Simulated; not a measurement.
**AlSiH₃ (triplet): trial inputs and their diagnosis at distance Al1–H4 along a hydrogen transfer = 2.064 Å**

2 inputs are run for AlSiH₃ (triplet) as typed; the log has to tell whether the result can be used and what must change.

Program: an electronic-structure code, Gaussian basis. Level of theory: the settings change from run to run. These are calculated values, not measurements.

### 1 The system

The geometry derives from fragments relaxed apart (PBE0/def2-TZVP) and kept rigid, so it is no stationary point. A hydrogen atom is moved between rigid fragments.

5 atoms, charge 0, spin multiplicity 3.

Atoms are counted from 1 here; the program's logs count them from 0.

Bond lengths: Al1–H2 1.586 Å, Al1–H3 1.586 Å, H4–Si5 1.440 Å. Angles: H2–Al1–H3 120.0°.

### 2 Try 1

in.yaml reads:

```yaml
crystal:
  periodic: [false, false, false]
  atoms:
    - {symbol: Al, position_ang: [-1.702394, 0.000000, 0.000000]}
    - {symbol: H, position_ang: [-2.495318, 1.373384, 0.000000]}
    - {symbol: H, position_ang: [-2.495318, -1.373384, 0.000000]}
    - {symbol: H, position_ang: [0.361606, 0.000000, 0.000000]}
    - {symbol: Si, position_ang: [1.801606, 0.000000, 0.000000]}
basis:
  gaussian: {orbitals: cc-pVDZ}
correlation: {active_space: {window: {electrons: 4, orbitals: 4}}}
accuracy: high
magnetization: {spin_polarized: true, initial_magnetization: 2}
```

On the command line:

```bash
> dft run in.yaml --threads 1 --pin off --events-out ev --progress --plain --max-ram 2393MiB
```

The log of the run:

```text
Error: invalid value for `correlation.active_space`: it starts from restricted Hartree–Fock orbitals; set hamiltonian.xc: hf without magnetization.spin_polarized
```

It took 0.03 s on 1 thread of Arm Neoverse V1, shared host.

**Diagnosis.** The run was refused. An active space is asked on unrestricted orbitals. To mend it, drop spin_polarized: true.

### 3 Try 2

in.yaml reads:

```yaml
crystal:
  periodic: [false, false, false]
  atoms:
    - {symbol: Al, position_ang: [-1.702394, 0.000000, 0.000000]}
    - {symbol: H, position_ang: [-2.495318, 1.373384, 0.000000]}
    - {symbol: H, position_ang: [-2.495318, -1.373384, 0.000000]}
    - {symbol: H, position_ang: [0.361606, 0.000000, 0.000000]}
    - {symbol: Si, position_ang: [1.801606, 0.000000, 0.000000]}
basis:
  gaussian: {orbitals: "6-31++G**"}
magnetization: {spin_polarized: false, initial_magnetization: 2}
correlation: {method: fic_mrcisd_q, electrons: outside_noble_gas, active_space: {window: {electrons: 2, orbitals: 1}}}
```

Same command.

The log of the run:

```text
Functional definition: HF
  name "HF"
  cite "Fock, Z. Phys. 61, 126 (1930) doi:10.1007/BF01340294"
  parent pbe
  exchange = exact_x
  correlation = 0
541 factors; integrals over basis functions are off by at most 1.9e-3 eV
mean field evaluation 1: about -14486.6215 eV, gradient 1.1e1 eV
mean field evaluation 2: about -14486.6353 eV, gradient 1.1e1 eV
mean field evaluation 4: about -14487.5244 eV, gradient 1.3e0 eV
mean field evaluation 8: about -14487.5358 eV, gradient 2.6e-1 eV
mean field evaluation 16: about -14485.6242 eV, gradient 1.0e1 eV
mean field evaluation 32: about -14486.9596 eV, gradient 2.3e-6 eV
mean field evaluation 64: about -14487.5254 eV, gradient 5.5e-1 eV
mean field evaluation 96: about -14487.0002 eV, gradient 1.1e-1 eV
mean field -14487.53760442 eV, -532.4071869569 hartree, gradient 2.7e-6 eV, S^2 2.000000; 15 other end points of the search recorded, 0 dependent functions left out
reference -14487.53760442 eV, -532.4071869569 hartree; 16, 14 occupied and 48, 50 virtual orbitals, 541 factors
Error: 2 electrons in 1 orbitals form no window around the highest filled level of the reference
```

It took 2.4 s on 1 thread of Arm Neoverse V1, shared host.

**Diagnosis.** The run stopped with an error. The active window can't be built from these electrons and orbitals. Cure: choose counts that fit the spin, the electrons and the basis.

### 4 Summary

```
try                    level                ended                                                               cause    time
  1      CASSCF(4,4)/cc-pVDZ              refused                   an active space is asked on unrestricted orbitals  0.03 s
  2  MRCISD+Q(2,1)/6-31++G**  stopped by an error  the active window can't be built from these electrons and orbitals   2.4 s
```

1 refused, 1 stopped by an error.
